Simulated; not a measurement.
With DFT-PBE+D3(BJ) with PAW potentials, Cd in the hcp (Mg type) structure (P6_3/mmc) relaxes to a = 2.995 Å, c = 5.467 Å. Cd has 12 nearest neighbours from 2.99 Å (anticuboctahedral).

Electronic character: metallic (no gap).

The bulk modulus is 54.8 GPa. The relaxed-ion elastic constants in GPa are C11 = 92.8, C12 = 48.8, C13 = 42.9, C33 = 56.0, C44 = 12.1. The elastic constants imply a Debye temperature near 162 K.

Measured, for comparison: V (Å³/atom) 21.01 [static lattice; 0 K; as given in K. Lejaeghere, V. Van Speybroeck, G. Van Oost et al., Critical reviews in solid state and materials sciences (2013), arXiv:1204.2733] against 21.24; B₀ (GPa) 53.8 [static lattice; 0 K; as given in Vázquez-Parga, Fernández-Martínez, Viñes, J. Chem. Theory Comput. (2023), doi:10.1021/acs.jctc.3c00612] against 54.8; C11 (GPa) 114 [temperature not stated; as given in Daniel N. Blaschke, Materials (2019), arXiv:1902.02451] against 92.8. The calculation is for a static lattice.

The PBE+D3(BJ) relaxation kept the symmetry of its start. The pairwise dispersion correction was not fitted to metals. As this level gives no gap, shear constants depend on the k-mesh and smearing (Fermi–Dirac, 0.1 eV here). Axis ratios of metals converge slowly with the k-mesh, so a and c are less sure than the volume. Spin–orbit coupling is left out wherever it is not named.

Potentials: the later of the program's two PAW sets.
